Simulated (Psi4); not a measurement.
**N2O (nitrous oxide) at HF/def2-SVP**

Wanted: the energy of N2O (nitrous oxide). The job is set up through a QCSchema input.

Program for the calculation: Psi4 1.11.

## 1. The molecule

N2O: 3 atoms, total charge 0, spin state singlet. SMILES: `N#[N+][O-]`. Geometry: relaxed at PBE0-D4/def2-TZVP.

Bond lengths: N1–N2 1.118 Å, N2–O3 1.174 Å. Angles: N1–N2–O3 180.0°.

## 2. A single-point energy at HF/def2-SVP

job.json reads:

```json
{
 "schema_name": "qcschema_input",
 "schema_version": 1,
 "molecule": {
  "schema_name": "qcschema_molecule",
  "schema_version": 2,
  "symbols": ["N", "N", "O"],
  "geometry": [-0.96697286, 1.89218277, -0.31728502, -0.0158737, 0.03118048, -0.00529123, 0.98284656, -1.92336325, 0.32257625],
  "molecular_charge": 0,
  "molecular_multiplicity": 1,
  "fix_symmetry": "c1"
 },
 "driver": "energy",
 "model": {
  "method": "hf",
  "basis": "def2-SVP"
 },
 "keywords": {
  "puream": true,
  "e_convergence": 1e-09,
  "d_convergence": 1e-08,
  "scf_type": "pk"
 }
}
```

Command:

```sh
psi4 --qcschema job.json -n 1 --memory 1600MB
```

**Question.** What will come out? Wanted: total energy; dipole moment; HOMO energy; LUMO energy; HOMO–LUMO gap.

Computed results:

At HF/def2-SVP:

| quantity | value |
| --- | --- |
| total energy | -183.53001 Eh |
| dipole moment | 0.63 D |
| HOMO energy | -13.38 eV |
| LUMO energy | 4.33 eV |
| HOMO–LUMO gap | 17.71 eV |

**Reading.** The measured dipole moment is 0.17 D (NIST CCCBDB); the computed value is 0.46 D (268 %) too high.

**Sources of the measured values.**

From NIST CCCBDB, for the gas: dipole moment 0.17 D.

Cost: the Psi4 run behind this (3 atoms in its input) took 2.3 s on one thread of Intel Xeon Platinum 8259CL (Skylake/Cascade Lake). The host was shared with other jobs.
